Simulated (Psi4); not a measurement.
# CHCl3 (chloroform) at M06-L/6-311+G(d,p), part 2 of 2

Psi4 1.11. Earlier steps stand in the parts before.

## Step 3: The triplet: a single-point energy at UM06-L/6-311+G(d,p)

Contents of chcl3.xyz:

```xyz
5
CHCl3
Cl    -0.671480     0.393200     1.545220
C      0.050100     0.086910    -0.029470
Cl     1.233860    -1.211460     0.056410
Cl    -1.182490    -0.256800    -1.236530
H      0.570000     0.988150    -0.335650
```

Contents of chcl3.py:

```python
import psi4

psi4.set_memory('2200 MB')
psi4.set_num_threads(1)
psi4.core.set_output_file('psi4.out', False)

with open('chcl3.xyz') as f:
    atoms = ''.join(f.readlines()[2:])
molecule = psi4.geometry('0 3\n' + atoms + 'symmetry c1')

psi4.set_options({
    'basis': '6-311+G**',
    'reference': 'uks',
    'puream': True,
    'e_convergence': 1e-09,
    'd_convergence': 1e-08,
    'scf_type': 'pk',
    'dft_radial_points': 99,
    'dft_spherical_points': 590,
    'maxiter': 100,
})

e_tot, wfn = psi4.energy('M06-L', molecule=molecule, return_wfn=True)
psi4.oeprop(wfn, 'DIPOLE', 'QUADRUPOLE', 'MAYER_INDICES', title='M06-L')
print(f'M06-L energy: {e_tot:.10f} Eh')
for k, v in sorted(psi4.core.scalar_variables().items()):
    print(f'{k:45s} {v:18.10f}')
```

Run with:

```bash
$ python chcl3.py
```

psi4.out:

```text
=> Loading Basis Set <=

    Name: 6-311+G**
    Role: ORBITAL
    Keyword: BASIS

         ---------------------------------------------------------
                                   SCF
                              UKS Reference
                        1 Threads,   2098 MiB Core
         ---------------------------------------------------------

  ==> Geometry <==

    Molecular point group: c1
    Full point group: C1

    Geometry (in Angstrom), charge = 0, multiplicity = 3:

       Center              X                  Y                   Z               Mass
    ------------   -----------------  -----------------  -----------------  -----------------
         CL          -0.497549776792     0.694730750792     1.442813395081    34.968852682000
         C            0.224030223208     0.388440750792    -0.131876604919    12.000000000000
         CL           1.407790223208    -0.909929249208    -0.045996604919    34.968852682000
         CL          -1.008559776792     0.044730750792    -1.338936604919    34.968852682000
         H            0.743930223208     1.289680750792    -0.438056604919     1.007825032230

  Running in c1 symmetry.

  Rotational constants: A =      0.11033  B =      0.11033  C =      0.05724 [cm^-1]
  Rotational constants: A =   3307.68763  B =   3307.66275  C =   1716.05441 [MHz]
  Nuclear repulsion =  264.654464523761646

  Charge       = 0
  Multiplicity = 3
  Electrons    = 58
  Nalpha       = 30
  Nbeta        = 28

  ==> Algorithm <==

  SCF Algorithm Type is PK.
  DIIS enabled.
  MOM disabled.
  Fractional occupation disabled.
  Guess Type is SAD.
  Energy threshold   = 1.00e-09
  Density threshold  = 1.00e-08
  Integral threshold = 1.00e-12

  ==> Primary Basis <==

  Basis Set: 6-311+G**
    Blend: 6-311+G**
    Number of shells: 56
    Number of basis functions: 118
    Number of Cartesian functions: 122
    Spherical Harmonics?: true
    Max angular momentum: 2

  ==> DFT Potential <==

   => LibXC <=

    Version 7.1.2

   => Composite Functional: M06-L <=

    M06-L Meta-GGA XC Functional

    Deriv               =              1
    GGA                 =           TRUE
    Meta                =           TRUE

    Exchange Hybrid     =          FALSE
    MP2 Hybrid          =          FALSE

   => Exchange Functionals <=

    1.0000   XC_MGGA_X_M06_L

   => Correlation Functionals <=

    1.0000   XC_MGGA_C_M06_L

   => LibXC Density Thresholds  <==

    XC_MGGA_C_M06_L:  1.00E-12
    XC_MGGA_X_M06_L:  1.00E-15

   => Molecular Quadrature <=

    Radial Scheme          =       TREUTLER
    Pruning Scheme         =           NONE
    Nuclear Scheme         =       TREUTLER

    Blocking Scheme        =         OCTREE
    BS radius alpha        =              1
    Pruning alpha          =              1
    Radial Points          =             99
    Spherical Points       =            590
    Total Points           =         279542
    Total Blocks           =           2142
    Max Points             =            256
    Max Functions          =            104
    Weights Tolerance      =       1.00E-15

  ==> Integral Setup <==

  Using in-core PK algorithm.
   Calculation information:
      Number of atoms:                   5
      Number of AO shells:              56
      Number of primitives:            103
      Number of atomic orbitals:       122
      Number of basis functions:       118

      Integral cutoff                 1.00e-12
      Number of threads:                 1

  Performing in-core PK
  Using 49301462 doubles for integral storage.
  We computed 1049099 shell quartets total.
  Whereas there are 1274406 unique shell quartets.

  ==> DiskJK: Disk-Based J/K Matrices <==

    J tasked:                  Yes
    K tasked:                   No
    wK tasked:                  No
    Memory [MiB]:             1479
    Schwarz Cutoff:          1E-12

  Cached 5.3% of DFT collocation blocks in 0.095 [GiB].

  Minimum eigenvalue in the overlap matrix is 1.4227453766E-04.
  Reciprocal condition number of the overlap matrix is 1.7911609353E-05.
    Using symmetric orthogonalization.

  ==> Pre-Iterations <==

  SCF Guess: Superposition of Atomic Densities via on-the-fly atomic UHF (no occupation information).

   -------------------------
    Irrep   Nso     Nmo
   -------------------------
     A        118     118
   -------------------------
    Total     118     118
   -------------------------

  ==> Iterations <==

                        Total Energy        Delta E     RMS |[F,P]|

   @UKS iter SAD: -1419.29785109229601   -1.41930e+03   0.00000e+00
   @UKS iter   1: -1418.94802418197469    3.49827e-01   4.72800e-03 DIIS/ADIIS
   @UKS iter   2: -1418.31870189772008    6.29322e-01   8.82520e-03 DIIS/ADIIS
   @UKS iter   3: -1419.07715469150253   -7.58453e-01   1.27155e-03 DIIS/ADIIS
   @UKS iter   4: -1419.08754876833927   -1.03941e-02   3.55881e-04 DIIS/ADIIS
   @UKS iter   5: -1419.08820708229746   -6.58314e-04   2.08873e-04 DIIS/ADIIS
   @UKS iter   6: -1419.08595688874607    2.25019e-03   4.87588e-04 DIIS/ADIIS
   @UKS iter   7: -1419.08862281873917   -2.66593e-03   4.96312e-05 DIIS
   @UKS iter   8: -1419.08863958267716   -1.67639e-05   2.90214e-05 DIIS
   @UKS iter   9: -1419.08862012557393    1.94571e-05   5.10026e-05 DIIS
   @UKS iter  10: -1419.08864914730566   -2.90217e-05   2.32445e-06 DIIS
   @UKS iter  11: -1419.08864920022393   -5.29183e-08   9.71432e-07 DIIS
   @UKS iter  12: -1419.08864920982182   -9.59790e-09   1.91546e-07 DIIS
   @UKS iter  13: -1419.08864921022268   -4.00860e-10   1.01132e-07 DIIS
   @UKS iter  14: -1419.08864921031159   -8.89031e-11   7.25530e-08 DIIS
   @UKS iter  15: -1419.08864921037389   -6.23004e-11   3.55704e-08 DIIS
   @UKS iter  16: -1419.08864921038798   -1.40972e-11   7.32421e-09 DIIS
  Energy and wave function converged.

  ==> Post-Iterations <==

   Electrons on quadrature grid:
      Nalpha   =   29.9999999886 ; deviation = -1.144e-08
      Nbeta    =   27.9999999874 ; deviation = -1.261e-08
      Ntotal   =   57.9999999759 ; deviation = -2.405e-08

   @Spin Contamination Metric:   3.650492723E-03
   @S^2 Expected:                2.000000000E+00
   @S^2 Observed:                2.003650493E+00
   @S   Expected:                1.000000000E+00
   @S   Observed:                1.000000000E+00

    Orbital Energies [Eh]
    ---------------------

    Alpha Occupied:

       1A   -101.238868     2A   -101.238865     3A   -101.238850
       4A    -10.171625     5A     -9.455824     6A     -9.455818
       7A     -9.455802     8A     -7.163944     9A     -7.163942
      10A     -7.163932    11A     -7.162895    12A     -7.162893
      13A     -7.162873    14A     -7.154061    15A     -7.154059
      16A     -7.154048    17A     -0.932629    18A     -0.839389
      19A     -0.839382    20A     -0.635187    21A     -0.485426
      22A     -0.470728    23A     -0.470727    24A     -0.362538
      25A     -0.362524    26A     -0.324413    27A     -0.324404
      28A     -0.323324    29A     -0.313628    30A     -0.079973

    Alpha Virtual:

      31A     -0.021310    32A     -0.021284    33A      0.010600
      34A      0.041970    35A      0.042015    36A      0.042567
      37A      0.082061    38A      0.083782    39A      0.083841
      40A      0.083929    41A      0.083947    42A      0.112526
      43A      0.121169    44A      0.121656    45A      0.124171
      46A      0.124205    47A      0.166476    48A      0.166501
      49A      0.179066    50A      0.352923    51A      0.353592
      52A      0.353600    53A      0.404143    54A      0.406116
      55A      0.406136    56A      0.412968    57A      0.432473
      58A      0.432477    59A      0.448860    60A      0.460251
      61A      0.460265    62A      0.600919    63A      0.642621
      64A      0.642627    65A      0.778550    66A      0.785517
      67A      0.785536    68A      0.798082    69A      0.798090
      70A      0.798403    71A      0.821108    72A      0.831229
      73A      0.848123    74A      0.848125    75A      0.872162
      76A      0.932426    77A      0.932440    78A      1.122575
      79A      1.123680    80A      1.123689    81A      1.247159
      82A      1.361041    83A      1.361064    84A      1.635006
      85A      1.800647    86A      1.800671    87A      1.913643
      88A      1.913709    89A      2.310356    90A      2.310712
      91A      2.319716    92A      2.319734    93A      2.367448
      94A      2.392934    95A      2.392959    96A      2.458564
      97A      2.458581    98A      2.553597    99A      2.737653
     100A      3.121307   101A      3.121350   102A      3.365878
     103A      9.646388   104A      9.735594   105A      9.735621
     106A     23.665776   107A     26.033116   108A     26.033133
     109A     26.057529   110A     26.063377   111A     26.102780
     112A     26.102796   113A     26.428923   114A     26.428944
     115A     26.854874   116A    216.313146   117A    216.405334
     118A    216.405367

    Beta Occupied:

       1A   -101.235148     2A   -101.235145     3A   -101.235134
       4A    -10.158913     5A     -9.453447     6A     -9.453441
       7A     -9.453426     8A     -7.159886     9A     -7.159883
      10A     -7.159878    11A     -7.155628    12A     -7.155626
      13A     -7.155612    14A     -7.151303    15A     -7.151301
      16A     -7.151292    17A     -0.905355    18A     -0.813102
      19A     -0.813091    20A     -0.615309    21A     -0.462720
      22A     -0.446095    23A     -0.446090    24A     -0.335970
      25A     -0.335968    26A     -0.305995    27A     -0.305994
      28A     -0.300258

    Beta Virtual:

      29A     -0.289554    30A     -0.041107    31A     -0.000540
      32A     -0.000517    33A      0.020593    34A      0.050366
      35A      0.062843    36A      0.062959    37A      0.093442
      38A      0.093488    39A      0.095395    40A      0.107863
      41A      0.107951    42A      0.136472    43A      0.136524
      44A      0.138781    45A      0.142505    46A      0.153175
      47A      0.182753    48A      0.182772    49A      0.192650
      50A      0.367983    51A      0.387244    52A      0.387305
      53A      0.414086    54A      0.428530    55A      0.428596
      56A      0.446725    57A      0.446760    58A      0.448936
      59A      0.466816    60A      0.477880    61A      0.477900
      62A      0.596323    63A      0.658959    64A      0.658965
      65A      0.804902    66A      0.816373    67A      0.820482
      68A      0.820486    69A      0.824503    70A      0.824512
      71A      0.843331    72A      0.861214    73A      0.867704
      74A      0.867711    75A      0.899994    76A      0.949836
      77A      0.949849    78A      1.130647    79A      1.137778
      80A      1.137788    81A      1.267664    82A      1.378217
      83A      1.378243    84A      1.645376    85A      1.804899
      86A      1.804929    87A      1.920257    88A      1.920309
      89A      2.302908    90A      2.348552    91A      2.348570
      92A      2.355214    93A      2.362563    94A      2.414615
      95A      2.414628    96A      2.470607    97A      2.470608
      98A      2.558339    99A      2.739229   100A      3.120534
     101A      3.120566   102A      3.373112   103A      9.642508
     104A      9.731760   105A      9.731788   106A     23.661756
     107A     26.009456   108A     26.009484   109A     26.028579
     110A     26.052328   111A     26.088076   112A     26.088102
     113A     26.411890   114A     26.411914   115A     26.838040
     116A    216.315641   117A    216.407824   118A    216.407854

    Final Occupation by Irrep:
              A
    DOCC [    28 ]
    SOCC [     2 ]
    NA   [    30 ]
    NB   [    28 ]

  @UKS Final Energy: -1419.08864921038798

   => Energetics <=

    Nuclear Repulsion Energy =            264.6544645237616464
    One-Electron Energy =               -2484.3169121914988864
    Two-Electron Energy =                 891.1340738731242936
    DFT Exchange-Correlation Energy =     -90.5602754157751804
    Empirical Dispersion Energy =           0.0000000000000000
    VV10 Nonlocal Energy =                  0.0000000000000000
    Total Energy =                      -1419.0886492103879846

  UHF NO Occupations:
  HONO-2 :   28  A 1.9994881
  HONO-1 :   29  A 1.0000000
  HONO-0 :   30  A 1.0000000
  LUNO+0 :   31  A 0.0005119
  LUNO+1 :   32  A 0.0003237
  LUNO+2 :   33  A 0.0003231
  LUNO+3 :   34  A 0.0001653

Computation Completed

Properties will be evaluated at   0.000000,   0.000000,   0.000000 [a0]

Properties computed using the SCF density matrix

 Multipole Moments:

 ------------------------------------------------------------------------------------
     Multipole            Electronic (a.u.)      Nuclear  (a.u.)        Total (a.u.)
 ------------------------------------------------------------------------------------

 L = 1.  Multiply by 2.5417464519 to convert [e a0] to [Debye]
 Dipole X            :         -0.6056018            0.7874166            0.1818148
 Dipole Y            :         -1.0496738            1.3650882            0.3154143
 Dipole Z            :          0.3566065           -0.4636501           -0.1070437
 Magnitude           :                                                    0.3794749

 ------------------------------------------------------------------------------------

	total time  =         80 seconds =       1.33 minutes

Properties will be evaluated at   0.000000,   0.000000,   0.000000 [a0]

Properties computed using the M06-L density matrix

 Multipole Moments:

 ------------------------------------------------------------------------------------
     Multipole            Electronic (a.u.)      Nuclear  (a.u.)        Total (a.u.)
 ------------------------------------------------------------------------------------

 L = 1.  Multiply by 2.5417464519 to convert [e a0] to [Debye]
 Dipole X            :         -0.6056018            0.7874166            0.1818148
 Dipole Y            :         -1.0496738            1.3650882            0.3154143
 Dipole Z            :          0.3566065           -0.4636501           -0.1070437
 Magnitude           :                                                    0.3794749

 L = 2.  Multiply by 1.3450342976 to convert [e a0^2] to [Debye ang]
 Quadrupole XX       :       -233.4080189          200.1479776          -33.2600413
 Quadrupole XY       :         96.8169747          -96.1989843            0.6179904
 Quadrupole XZ       :        -32.8819330           32.6716140           -0.2103190
 Quadrupole YY       :       -121.4048016           88.8594595          -32.5453421
 Quadrupole YZ       :        -57.0053492           56.6416584           -0.3636908
 Quadrupole ZZ       :       -269.8897822          236.3975575          -33.4922247
 Traceless XX        :        -25.1738180           25.0129794           -0.1608386
 Traceless YY        :         86.8293993          -86.2755387            0.5538606
 Traceless ZZ        :        -61.6555813           61.2625593           -0.3930220

 ------------------------------------------------------------------------------------

  Mayer Bond Indices:

  Total Bond Index:
  Irrep: 1 Size: 5 x 5

                 1                   2                   3                   4                   5

    1     0.00000000000000     0.37892740849514     0.62094242013020     0.62092890004459    -0.04447227551955
    2     0.37892740849514     0.00000000000000     0.37821547685036     0.37812320539046     0.96257978643071
    3     0.62094242013020     0.37821547685036     0.00000000000000     0.62135913647178    -0.04448577439295
    4     0.62092890004459     0.37812320539046     0.62135913647178     0.00000000000000    -0.04448406950850
    5    -0.04447227551955     0.96257978643071    -0.04448577439295    -0.04448406950850     0.00000000000000

  Alpha Contribution:
  Irrep: 1 Size: 5 x 5

                 1                   2                   3                   4                   5

    1     0.00000000000000    -0.19420244197004     0.41518032662840     0.41515095894971    -0.00995882477618
    2    -0.19420244197004     0.00000000000000    -0.19486678058780    -0.19490383333601     0.45874925891855
    3     0.41518032662840    -0.19486678058780     0.00000000000000     0.41538615653644    -0.00996427243360
    4     0.41515095894971    -0.19490383333601     0.41538615653644     0.00000000000000    -0.00996671382729
    5    -0.00995882477618     0.45874925891855    -0.00996427243360    -0.00996671382729     0.00000000000000

  Beta Contribution:
  Irrep: 1 Size: 5 x 5

                 1                   2                   3                   4                   5

    1     0.00000000000000     0.57312985046518     0.20576209350180     0.20577794109488    -0.03451345074337
    2     0.57312985046518     0.00000000000000     0.57308225743815     0.57302703872647     0.50383052751216
    3     0.20576209350180     0.57308225743815     0.00000000000000     0.20597297993534    -0.03452150195936
    4     0.20577794109488     0.57302703872647     0.20597297993534     0.00000000000000    -0.03451735568121
    5    -0.03451345074337     0.50383052751216    -0.03452150195936    -0.03451735568121     0.00000000000000

  Atomic Valences:

 #  #
 Irrep: 1
      1:    1.576326453150370
      2:    2.097845877166660
      3:    1.576031259059378
      4:    1.575927172398327
      5:    0.829137667009708
```

On the terminal:

```text
M06-L energy: -1419.0886492104 Eh
CURRENT ENERGY                                  -1419.0886492104
CURRENT REFERENCE ENERGY                        -1419.0886492104
DD SOLVATION ENERGY                                 0.0000000000
DFT FUNCTIONAL TOTAL ENERGY                     -1419.0886492104
DFT TOTAL ENERGY                                -1419.0886492104
DFT VV10 ENERGY                                     0.0000000000
DFT XC ENERGY                                     -90.5602754158
GRID ELECTRONS ALPHA                               29.9999999886
GRID ELECTRONS BETA                                27.9999999874
GRID ELECTRONS TOTAL                               57.9999999759
NUCLEAR REPULSION ENERGY                          264.6544645238
ONE-ELECTRON ENERGY                             -2484.3169121915
PCM POLARIZATION ENERGY                             0.0000000000
PE ENERGY                                           0.0000000000
SCF ITERATION ENERGY                            -1419.0886492104
SCF ITERATIONS                                     16.0000000000
SCF TOTAL ENERGY                                -1419.0886492104
TWO-ELECTRON ENERGY                               891.1340738731
XC GRID RADIAL POINTS                              99.0000000000
XC GRID SPHERICAL POINTS                          590.0000000000
XC GRID TOTAL POINTS                           279542.0000000000
```

It took 82 s on 1 thread of Intel Xeon Platinum 8259CL at 2.50GHz (Skylake/Cascade Lake), shared host; peak memory 0.69 GiB.

## Step 4: Results

This closing draws on all 2 parts.

At M06-L/6-311+G**:

| quantity | value |
| --- | --- |
| singlet: total energy | -1419.30498 Eh |
| singlet: dipole moment | 1.12 D |
| singlet: HOMO energy | -7.80 eV |
| singlet: LUMO energy | -1.74 eV |
| singlet: HOMO–LUMO gap | 6.05 eV |
| singlet: largest force on an atom | 0.364 eV/Å |
| triplet: total energy | -1419.08865 Eh |
| triplet: dipole moment | 0.96 D |
| triplet: HOMO energy (highest over α and β) | -2.18 eV |
| triplet: ⟨S²⟩ | 2.004 |
| vertical energy of the triplet above the singlet | 5.887 eV |

In words: At this shape the triplet lies 5.89 eV (136 kcal/mol) above the singlet. The largest force (singlet) is 0.36 eV/Å: the shape isn't a stationary point for this species at this level. At M06-L/6-311+G**: Experiment gives 1.01 D for the dipole moment (NIST CCCBDB), so the computed value is 0.11 D (11 %) too high.
